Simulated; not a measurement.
**BH3Cl (doublet): wave-function methods side by side at distance Cl1–H2 along a hydrogen transfer = 1.413 Å, cc-pVDZ**

How much of the correlation energy of BH3Cl (doublet) does each wave-function method recover here?

The runs use an electronic-structure code, Gaussian basis; cc-pVDZ, core rule «outside noble gas», up to 6 orbitals frozen.

To be run: UHF; CCSD(T) on ROHF; CCSD(T) on UHF; BCCD(T) on ROHF; CISD; CCSDT(Q) on ROHF; CCSDT(Q) on UHF; CASSCF and MRCISD+Q, 3 electrons in 3 orbitals; CASSCF and NEVPT2, 3 electrons in 3 orbitals.

15 further runs of the same task are left out: 9 for a known fault of the program, 4 that didn't finish, 2 set aside as unsound or not needed.

**1. What is computed**

The geometry derives from fragments relaxed apart (PBE0/def2-TZVP) and kept rigid, so it is no stationary point. A hydrogen atom is moved between rigid fragments.

5 atoms, charge 0, spin multiplicity 2.

Atoms are counted from 1 here; the program's logs count them from 0.

Bond lengths: Cl1–H2 1.413 Å, H2–B3 1.350 Å, B3–H4 1.191 Å, B3–H5 1.191 Å. Angles: Cl1–H2–B3 180.0°, H2–B3–H4 115.3°, H2–B3–H5 115.3°, H4–B3–H5 129.4°.

In the tables R marks a restricted open-shell determinant and U an unrestricted one; 'pair' is the active space of 3 electrons in 3 orbitals; energies count from the table's Hartree-Fock row.

**2. UHF**

Contents of in.yaml:

```yaml
crystal:
  periodic: [false, false, false]
  atoms:
    - {symbol: Cl, position_ang: [-0.768772, 0.000000, 0.000000]}
    - {symbol: H, position_ang: [0.644228, 0.000000, 0.000000]}
    - {symbol: B, position_ang: [1.994228, 0.000000, 0.000000]}
    - {symbol: H, position_ang: [2.503301, 0.000000, 1.077008]}
    - {symbol: H, position_ang: [2.503301, 0.000000, -1.077008]}
basis:
  gaussian: {orbitals: cc-pVDZ}
magnetization: {spin_polarized: true, initial_magnetization: 1}
hamiltonian: {xc: hf}
output: {orbitals: {seedname: orbitals}}
```

Command:

```
> dft run in.yaml --threads 1 --pin off --events-out ev --progress --plain --max-ram 2393MiB
```

Standard output:

```text
Functional definition: HF
  name "HF"
  cite "Fock, Z. Phys. 61, 126 (1930) doi:10.1007/BF01340294"
  parent pbe
  exchange = exact_x
  correlation = 0
455 factors; integrals over basis functions are off by at most 1.2e-3 eV
mean field evaluation 1: about -13218.7946 eV, gradient 1.1e1 eV
mean field evaluation 2: about -13218.8188 eV, gradient 1.1e1 eV
mean field evaluation 4: about -13219.9737 eV, gradient 1.6e0 eV
mean field evaluation 8: about -13220.0198 eV, gradient 2.3e-1 eV
mean field -13220.02119125 eV, -485.8268179261 hartree, gradient 4.9e-5 eV, S^2 0.770332; 0 other end points of the search recorded, 0 dependent functions left out
reference -13220.02119125 eV, -485.8268179261 hartree; 13, 12 occupied and 34, 35 virtual orbitals, 455 factors
Total energy: -13220.02119125 eV, -485.8268179261 hartree
```

It took 0.88 s on 1 thread of Arm Neoverse V1, shared host.

From the report: ⟨S²⟩ of the determinant 0.770 (pure doublet: 0.75).

**3. CCSD(T) on ROHF**

Edit in.yaml of step 2 so:

```diff
@@ -10,4 +10,3 @@
   gaussian: {orbitals: cc-pVDZ}
-magnetization: {spin_polarized: true, initial_magnetization: 1}
-hamiltonian: {xc: hf}
-output: {orbitals: {seedname: orbitals}}
+magnetization: {spin_polarized: false, initial_magnetization: 1}
+correlation: {method: ccsd_t, electrons: outside_noble_gas}
```

The command is unchanged.

Standard output, cut to the lines that bear on the results:

```text
Functional definition: HF
  name "HF"
  cite "Fock, Z. Phys. 61, 126 (1930) doi:10.1007/BF01340294"
  parent pbe
[...]
455 factors; integrals over basis functions are off by at most 1.2e-3 eV
[...]
mean field -13219.82610802 eV, -485.8196487499 hartree, gradient 7.2e-6 eV, S^2 0.750000; 3 other end points of the search recorded, 0 dependent functions left out
determinant -13219.82610802 eV, -485.8196487499 hartree, with singles and doubles -13227.09545944 eV, -486.0867924872 hartree
determinant -13217.64007526 eV, -485.7393135275 hartree, with singles and doubles -13225.16199707 eV, -486.0157390554 hartree
determinant -13216.77828603 eV, -485.7076433577 hartree, with singles and doubles -13223.96506195 eV, -485.9717525013 hartree
determinant -13216.73588935 eV, -485.7060853082 hartree, with singles and doubles -13223.91928319 eV, -485.9700701627 hartree
6 core orbitals not correlated: weight in the atoms' cores, before any rotation towards them, 1.000 or more for the frozen orbitals, at most 0.000 for the correlated occupied ones
reference -13219.82610802 eV, -485.8196487499 hartree; 7, 6 occupied and 34, 35 virtual orbitals, 455 factors
second order -6.24312681 eV of doubles, -0.10739125 eV of singles
cycle   1  -7.26932279 eV  change    2.9e-5 eV  update   4.5e-4
[...]
cycle   6  -7.26933318 eV  change   -1.2e-5 eV  update   3.7e-6
perturbative correction -0.13836580 eV, -0.0050848493 hartree
Total energy: -13227.23380700 eV, -486.0918766662 hartree
```

Wall time 3 s (1 thread of Arm Neoverse V1, shared host).

From the report: correlation -7.4077 eV; T1 0.016; largest double amplitude 0.04.

**4. CCSD(T) on UHF**

Edit in.yaml of step 3 so:

```diff
@@ -10,3 +10,3 @@
   gaussian: {orbitals: cc-pVDZ}
-magnetization: {spin_polarized: false, initial_magnetization: 1}
+magnetization: {spin_polarized: true, initial_magnetization: 1}
 correlation: {method: ccsd_t, electrons: outside_noble_gas}
```

Launched as before.

Standard output, cut to the lines that bear on the results:

```text
Functional definition: HF
  name "HF"
  cite "Fock, Z. Phys. 61, 126 (1930) doi:10.1007/BF01340294"
  parent pbe
[...]
455 factors; integrals over basis functions are off by at most 1.2e-3 eV
[...]
mean field -13220.02119125 eV, -485.8268179261 hartree, gradient 1.7e-6 eV, S^2 0.770332; 2 other end points of the search recorded, 0 dependent functions left out
determinant -13220.02119125 eV, -485.8268179261 hartree, with singles and doubles -13227.10136503 eV, -486.0870095136 hartree
determinant -13217.75627039 eV, -485.7435836200 hartree, with singles and doubles -13225.16342674 eV, -486.0157915950 hartree
determinant -13216.89406325 eV, -485.7118980919 hartree, with singles and doubles -13223.96791325 eV, -485.9718572846 hartree
6 core orbitals not correlated: weight in the atoms' cores, before any rotation towards them, 1.000 or more for the frozen orbitals, at most 0.000 for the correlated occupied ones
reference -13220.02119125 eV, -485.8268179261 hartree; 7, 6 occupied and 34, 35 virtual orbitals, 455 factors
second order -6.09646316 eV of doubles, -0.00000000 eV of singles
cycle   1  -7.08021286 eV  change   -3.9e-5 eV  update   5.0e-4
[...]
cycle   6  -7.08027654 eV  change   -1.4e-5 eV  update   4.1e-6
perturbative correction -0.13167188 eV, -0.0048388525 hartree
Total energy: -13227.23313967 eV, -486.0918521421 hartree
```

Wall time 2.6 s (1 thread of Arm Neoverse V1, shared host).

From the report: ⟨S²⟩ of the determinant 0.770 (pure doublet: 0.75); correlation -7.2119 eV; T1 0.012; largest double amplitude 0.04.

**5. BCCD(T) on ROHF**

Edit in.yaml of step 4 so:

```diff
@@ -10,3 +10,3 @@
   gaussian: {orbitals: cc-pVDZ}
-magnetization: {spin_polarized: true, initial_magnetization: 1}
-correlation: {method: ccsd_t, electrons: outside_noble_gas}
+magnetization: {spin_polarized: false, initial_magnetization: 1}
+correlation: {method: bccd_t, electrons: outside_noble_gas}
```

Same command.

Standard output, cut to the lines that bear on the results:

```text
Functional definition: HF
  name "HF"
  cite "Fock, Z. Phys. 61, 126 (1930) doi:10.1007/BF01340294"
  parent pbe
[...]
455 factors; integrals over basis functions are off by at most 1.2e-3 eV
[...]
mean field -13219.82610802 eV, -485.8196487499 hartree, gradient 7.2e-6 eV, S^2 0.750000; 3 other end points of the search recorded, 0 dependent functions left out
determinant -13219.82610802 eV, -485.8196487499 hartree, with singles and doubles -13227.09545944 eV, -486.0867924872 hartree
determinant -13217.64007526 eV, -485.7393135275 hartree, with singles and doubles -13225.16199707 eV, -486.0157390554 hartree
determinant -13216.77828603 eV, -485.7076433577 hartree, with singles and doubles -13223.96506195 eV, -485.9717525013 hartree
determinant -13216.73588935 eV, -485.7060853082 hartree, with singles and doubles -13223.91928319 eV, -485.9700701627 hartree
6 core orbitals not correlated: weight in the atoms' cores, before any rotation towards them, 1.000 or more for the frozen orbitals, at most 0.000 for the correlated occupied ones
reference -13219.82610802 eV, -485.8196487499 hartree; 7, 6 occupied and 34, 35 virtual orbitals, 455 factors
second order -6.24312681 eV of doubles, -0.10739125 eV of singles
cycle   1  -7.27186625 eV  change   -2.5e-3 eV  update   4.7e-3
[...]
cycle   8  -7.26943611 eV  change   -1.3e-6 eV  update   6.3e-6
perturbative correction -0.13779644 eV, -0.0050639259 hartree
Total energy: -13227.23334058 eV, -486.0918595254 hartree
```

It took 3.3 s on 1 thread of Arm Neoverse V1, shared host.

From the report: correlation -7.4072 eV; largest double amplitude 0.04.

**6. CISD**

Edit in.yaml of step 5 so:

```diff
@@ -11,2 +11,2 @@
 magnetization: {spin_polarized: false, initial_magnetization: 1}
-correlation: {method: bccd_t, electrons: outside_noble_gas}
+correlation: {active_space: {ras: {orbitals: [6, 1, 34], electrons: 13, max_holes: 2, max_particles: 2}, fixed_orbitals: true}}
```

Launched as before.

Standard output:

```text
Functional definition: HF
  name "HF"
  cite "Fock, Z. Phys. 61, 126 (1930) doi:10.1007/BF01340294"
  parent pbe
  exchange = exact_x
  correlation = 0
455 factors; integrals over basis functions are off by at most 1.2e-3 eV
mean field evaluation 1: about -13218.7343 eV, gradient 1.3e1 eV
mean field evaluation 2: about -13218.7576 eV, gradient 1.4e1 eV
mean field evaluation 4: about -13219.8092 eV, gradient 1.6e0 eV
mean field evaluation 8: about -13219.8261 eV, gradient 3.3e-4 eV
mean field -13219.82610802 eV, -485.8196487499 hartree, gradient 7.2e-6 eV, S^2 0.750000; 0 other end points of the search recorded, 0 dependent functions left out
reference -13219.82610802 eV, -485.8196487499 hartree; 13, 12 occupied and 34, 35 virtual orbitals, 455 factors
state -13226.53304805 eV, -486.0661242498 hartree
Total energy: -13226.53304805 eV, -486.0661242498 hartree
```

Wall time 3.2 s (1 thread of Arm Neoverse V1, shared host).

From the report: 29,323 determinants.

**7. CCSDT(Q) on ROHF**

Edit in.yaml of step 6 so:

```diff
@@ -11,2 +11,2 @@
 magnetization: {spin_polarized: false, initial_magnetization: 1}
-correlation: {active_space: {ras: {orbitals: [6, 1, 34], electrons: 13, max_holes: 2, max_particles: 2}, fixed_orbitals: true}}
+correlation: {method: ccsdt_q, electrons: outside_noble_gas}
```

Same command.

Standard output, cut to the lines that bear on the results:

```text
Functional definition: HF
  name "HF"
  cite "Fock, Z. Phys. 61, 126 (1930) doi:10.1007/BF01340294"
  parent pbe
[...]
870 factors; integrals over basis functions are off by at most 2.2e-7 eV
[...]
mean field -13219.82612663 eV, -485.8196494337 hartree, gradient 5.9e-6 eV, S^2 0.750000; 3 other end points of the search recorded, 0 dependent functions left out
determinant -13219.82612663 eV, -485.8196494337 hartree, with singles and doubles -13227.09548888 eV, -486.0867935689 hartree
determinant -13217.64012465 eV, -485.7393153428 hartree, with singles and doubles -13225.16205643 eV, -486.0157412370 hartree
determinant -13216.77830156 eV, -485.7076439281 hartree, with singles and doubles -13223.96507724 eV, -485.9717530632 hartree
determinant -13216.73590324 eV, -485.7060858186 hartree, with singles and doubles -13223.91929648 eV, -485.9700706513 hartree
6 core orbitals not correlated: weight in the atoms' cores, before any rotation towards them, 1.000 or more for the frozen orbitals, at most 0.000 for the correlated occupied ones
reference -13219.82612663 eV, -485.8196494337 hartree; 7, 6 occupied and 34, 35 virtual orbitals, 870 factors
second order -6.24316166 eV of doubles, -0.10739127 eV of singles
cycle   1  -7.03199639 eV  change   -6.8e-1 eV  update   6.4e-2
[...]
cycle  16  -7.42737539 eV  change   -7.7e-7 eV  update   1.3e-6
perturbative correction -0.01030376 eV, -0.0003786562 hartree
Total energy: -13227.26380578 eV, -486.0929791010 hartree
```

Run time: 52 s. Hardware: 1 thread of Arm Neoverse V1, shared host; peak memory 0.69 GiB.

From the report: correlation -7.4377 eV; T1 0.017; largest double amplitude 0.04.

**8. CCSDT(Q) on UHF**

Edit in.yaml of step 7 so:

```diff
@@ -10,3 +10,3 @@
   gaussian: {orbitals: cc-pVDZ}
-magnetization: {spin_polarized: false, initial_magnetization: 1}
+magnetization: {spin_polarized: true, initial_magnetization: 1}
 correlation: {method: ccsdt_q, electrons: outside_noble_gas}
```

The command is unchanged.

Standard output, cut to the lines that bear on the results:

```text
Functional definition: HF
  name "HF"
  cite "Fock, Z. Phys. 61, 126 (1930) doi:10.1007/BF01340294"
  parent pbe
[...]
870 factors; integrals over basis functions are off by at most 2.2e-7 eV
[...]
mean field -13220.02121000 eV, -485.8268186154 hartree, gradient 1.3e-6 eV, S^2 0.770332; 2 other end points of the search recorded, 0 dependent functions left out
determinant -13220.02121000 eV, -485.8268186154 hartree, with singles and doubles -13227.10139480 eV, -486.0870106076 hartree
determinant -13217.75631919 eV, -485.7435854132 hartree, with singles and doubles -13225.16348617 eV, -486.0157937791 hartree
determinant -13216.89407883 eV, -485.7118986646 hartree, with singles and doubles -13223.96792870 eV, -485.9718578524 hartree
6 core orbitals not correlated: weight in the atoms' cores, before any rotation towards them, 1.000 or more for the frozen orbitals, at most 0.000 for the correlated occupied ones
reference -13220.02121000 eV, -485.8268186154 hartree; 7, 6 occupied and 34, 35 virtual orbitals, 870 factors
second order -6.09649739 eV of doubles, -0.00000000 eV of singles
cycle   1  -6.82414644 eV  change   -7.3e-1 eV  update   6.5e-2
[...]
cycle  16  -7.23289220 eV  change   -7.1e-7 eV  update   1.4e-6
perturbative correction -0.01014824 eV, -0.0003729410 hartree
Total energy: -13227.26425044 eV, -486.0929954421 hartree
```

Wall time 44 s (1 thread of Arm Neoverse V1, shared host); peak memory 0.53 GiB.

From the report: ⟨S²⟩ of the determinant 0.770 (pure doublet: 0.75); correlation -7.2430 eV; T1 0.012; largest double amplitude 0.04.

**9. CASSCF and MRCISD+Q, 3 electrons in 3 orbitals**

Edit in.yaml of step 8 so:

```diff
@@ -10,3 +10,3 @@
   gaussian: {orbitals: cc-pVDZ}
-magnetization: {spin_polarized: true, initial_magnetization: 1}
-correlation: {method: ccsdt_q, electrons: outside_noble_gas}
+magnetization: {spin_polarized: false, initial_magnetization: 1}
+correlation: {method: fic_mrcisd_q, electrons: outside_noble_gas, active_space: {window: {electrons: 3, orbitals: 3}}}
```

The command is unchanged.

Standard output, cut to the lines that bear on the results:

```text
Functional definition: HF
  name "HF"
  cite "Fock, Z. Phys. 61, 126 (1930) doi:10.1007/BF01340294"
  parent pbe
[...]
455 factors; integrals over basis functions are off by at most 1.2e-3 eV
[...]
mean field -13219.82610802 eV, -485.8196487499 hartree, gradient 7.2e-6 eV, S^2 0.750000; 0 other end points of the search recorded, 0 dependent functions left out
reference -13219.82610802 eV, -485.8196487499 hartree; 13, 12 occupied and 34, 35 virtual orbitals, 455 factors
state -13220.32306937 eV, -485.8379117424 hartree
contracted CI cycle   1: correlation 0.00000000 eV, 0.0000000000 hartree, residual 2.14e1 eV
contracted CI cycle   2: correlation -6.14109498 eV, -0.2256810781 hartree, residual 3.04e0 eV
contracted CI cycle   3: correlation -6.28018574 eV, -0.2307925692 hartree, residual 6.96e-1 eV
contracted CI cycle   4: correlation -6.28767688 eV, -0.2310678636 hartree, residual 1.72e-1 eV
contracted CI cycle   5: correlation -6.28822782 eV, -0.2310881099 hartree, residual 5.55e-2 eV
contracted CI cycle   6: correlation -6.28828676 eV, -0.2310902762 hartree, residual 1.80e-2 eV
contracted CI cycle   7: correlation -6.28829277 eV, -0.2310904971 hartree, residual 5.49e-3 eV
contracted CI cycle   8: correlation -6.28829329 eV, -0.2310905160 hartree, residual 1.59e-3 eV
contracted CI cycle   9: correlation -6.28829333 eV, -0.2310905176 hartree, residual 4.98e-4 eV
state -13220.32306937 eV, -485.8379117424 hartree; corrected -13227.21585479 eV, -486.0912169346 hartree
Total energy: -13227.21585479 eV, -486.0912169346 hartree
```

Run time: 1.1 s. Hardware: 1 thread of Arm Neoverse V1, shared host.

From the report: 9 determinants; active occupations 1.98, 1.00, 0.02.

**10. CASSCF and NEVPT2, 3 electrons in 3 orbitals**

Edit in.yaml of step 9 so:

```diff
@@ -11,2 +11,2 @@
 magnetization: {spin_polarized: false, initial_magnetization: 1}
-correlation: {method: fic_mrcisd_q, electrons: outside_noble_gas, active_space: {window: {electrons: 3, orbitals: 3}}}
+correlation: {method: sc_nevpt2, electrons: outside_noble_gas, active_space: {window: {electrons: 3, orbitals: 3}}}
```

Same command.

Standard output:

```text
Functional definition: HF
  name "HF"
  cite "Fock, Z. Phys. 61, 126 (1930) doi:10.1007/BF01340294"
  parent pbe
  exchange = exact_x
  correlation = 0
455 factors; integrals over basis functions are off by at most 1.2e-3 eV
mean field evaluation 1: about -13218.7343 eV, gradient 1.3e1 eV
mean field evaluation 2: about -13218.7576 eV, gradient 1.4e1 eV
mean field evaluation 4: about -13219.8092 eV, gradient 1.6e0 eV
mean field evaluation 8: about -13219.8261 eV, gradient 3.3e-4 eV
mean field -13219.82610802 eV, -485.8196487499 hartree, gradient 7.2e-6 eV, S^2 0.750000; 0 other end points of the search recorded, 0 dependent functions left out
reference -13219.82610802 eV, -485.8196487499 hartree; 13, 12 occupied and 34, 35 virtual orbitals, 455 factors
state -13220.32306937 eV, -485.8379117424 hartree
state -13220.32306937 eV, -485.8379117424 hartree; corrected -13226.14310606 eV, -486.0517941460 hartree
Total energy: -13226.14310606 eV, -486.0517941460 hartree
```

It took 0.87 s on 1 thread of Arm Neoverse V1, shared host.

From the report: 9 determinants; active occupations 1.98, 1.00, 0.02.

**11. The ladder**

The yardstick is UCCSDT(Q), where the cluster series has nearly closed. Rows without a time come out of other runs: HF, MP2 and CCSD of CCSD(T), CCSDT of CCSDT(Q), CASSCF and MRCISD of the multireference runs.

Differences are taken before rounding.

| method | energy from the lowest RHF (meV) | from UCCSDT(Q) (meV) | time |
| --- | --- | --- | --- |
| RHF | 0.0 | +7438.1 |  |
| UHF | -195.1 | +7243.1 |  |
| RMP2 | -6350.5 | +1087.6 |  |
| UMP2 | -6291.5 | +1146.6 |  |
| CISD | -6706.9 | +731.2 | 3.2 s |
| RCCSD | -7269.3 | +168.8 |  |
| UCCSD | -7275.4 | +162.8 |  |
| RCCSD(T) | -7407.7 | +30.4 | 3 s |
| UCCSD(T) | -7407.0 | +31.1 | 2.6 s |
| BCCD(T) | -7407.2 | +30.9 | 3.3 s |
| RCCSDT | -7427.4 | +10.7 |  |
| UCCSDT | -7428.0 | +10.1 |  |
| RCCSDT(Q) | -7437.7 | +0.4 | 52 s |
| UCCSDT(Q) | -7438.1 | 0 | 44 s |
| CASSCF pair | -497.0 | +6941.2 |  |
| NEVPT2 pair | -6317.0 | +1121.1 | 0.87 s |
| MRCISD pair | -6785.3 | +652.9 |  |
| MRCISD+Q pair | -7389.7 | +48.4 | 1.1 s |

Among the levels timed on like hardware and quicker than the yardstick, those that no quicker one beats, quickest first: NEVPT2 pair (0.87 s, +1121.1 meV); MRCISD+Q pair (1.1 s, +48.4 meV); UCCSD(T) (2.6 s, +31.1 meV); RCCSD(T) (3 s, +30.4 meV).

**12. Outcome**

```
                         quantity                                                   value
   UCCSDT(Q) below the RHF energy                                              -7.4381 eV
              RMP2 from UCCSDT(Q)                                             +1087.6 meV
              UMP2 from UCCSDT(Q)                                             +1146.6 meV
             RCCSD from UCCSDT(Q)                                              +168.8 meV
          RCCSD(T) from UCCSDT(Q)                                               +30.4 meV
          UCCSD(T) from UCCSDT(Q)                                               +31.1 meV
         RCCSDT(Q) from UCCSDT(Q)                                                +0.4 meV
       NEVPT2 pair from UCCSDT(Q)                                             +1121.1 meV
     MRCISD+Q pair from UCCSDT(Q)                                               +48.4 meV
levels within 1 kcal/mol (43 meV)  RCCSD(T), UCCSD(T), BCCD(T), RCCSDT, UCCSDT, RCCSDT(Q)
                    T1 diagnostic                                                   0.016
```

What this shows: RCCSD(T) misses by +30.4 meV, 0.4 % of the correlation energy. Of the multireference levels listed MRCISD+Q pair comes nearest in total energy (+48.4 meV), which doesn't show that its space is the better one. These misses are within one basis, not against nature; the frozen cores of restricted and unrestricted runs differ, which can shift their rows.

RCCSD(T) reaches 30.4 meV from the reference in 3 s, where UCCSDT(Q) took 44 s; the quickest level in the cost chart, NEVPT2 pair, takes 0.87 s and misses by 1121.1 meV.
